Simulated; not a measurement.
YN (rock salt, Fm-3m), DFT-PBE with PAW potentials, all energies at zero smearing, with the estimated change up to a 700 eV cutoff added, with one set of potentials and settings (totals compare only within such a set). Cell of 2 atoms (1 Y, 1 N): -4236.085 eV.

```tsv
element	reference phase	E (eV/atom)
Y	P6_3/mmc, 2 atoms in the cell	-3848.6668
N	Pa-3, 8 atoms in the cell	-384.0325
```

Formation energy per atom, worked out: (-4236.085 − 1×(-3848.6668) − 1×(-384.0325))/2 = -1.693 eV/atom (-163 kJ per mol of atoms), at 0 K, without zero-point energy or fitted corrections.

Measured, for comparison: ΔH_f (eV/atom) -1.55 [room temperature; 298 K; as given in Rico Friedrich, Stefano Curtarolo, The Journal of Chemical Physics (2024), arXiv:2310.18187] against -1.69. The calculation is for a static lattice.

The cell was relaxed with PBE under the symmetry of its start. The run is not spin-polarised. The references are the lowest solids computed at this level, not always the standard phases (solids in place of the gases).

Potentials: the later of the program's two PAW sets.
